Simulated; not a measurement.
According to plane-wave PAW r²SCAN, SiNi in the orthorhombic phase (Pnma; Si on 4c, Ni on 4c) relaxes to a = 5.095 Å, b = 3.359 Å, c = 5.570 Å. Against the elements it lies at -46 kJ/mol-atom, with no fitted shifts.

Electronic character: metallic (no gap).

Measured, for comparison: ΔH_f (eV/atom) -0.44 [room temperature; 298 K; as given in Amanda Wang, Ryan Kingsbury, Matthew McDermott et al., Scientific Reports (2021), doi:10.1038/s41598-021-94550-5] against -0.47. The calculation is for a static lattice.

The cell was relaxed with r²SCAN under the symmetry of its start. No spin polarisation was allowed. The references are the lowest solids computed at this level, not always the standard phases.

Potentials: the earlier of the program's two PAW sets. The files were generated under PBE; for other functionals the program regenerates the frozen cores, and for LDA and PBEsol the local potential too.
